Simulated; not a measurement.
BaTe (rock salt, Fm-3m) is relaxed with plane-wave PAW PBEsol. What lattice parameters of the conventional cell result?

a = 6.942 Å.

Is it a metal or does it have a gap at this level?

A gap of 1.46 eV, indirect.

Measured, for comparison: gap (eV) 3.08 [optical gap; below room temperature; 113 K; as given in M J Lucero, T M Henderson, G E Scuseria, Journal of Physics Condensed Matter (2012), arXiv:1111.4515] against 1.46; a (Å) 7.007 [room temperature; as given in M J Lucero, T M Henderson, G E Scuseria, Journal of Physics Condensed Matter (2012), arXiv:1111.4515] against 6.942. The calculation is for a static lattice.

The cell was relaxed with PBEsol under the symmetry of its start. Scalar-relativistic: spin–orbit coupling is off unless named, which matters more the heavier the elements.

Potentials: the later of the program's two PAW sets.
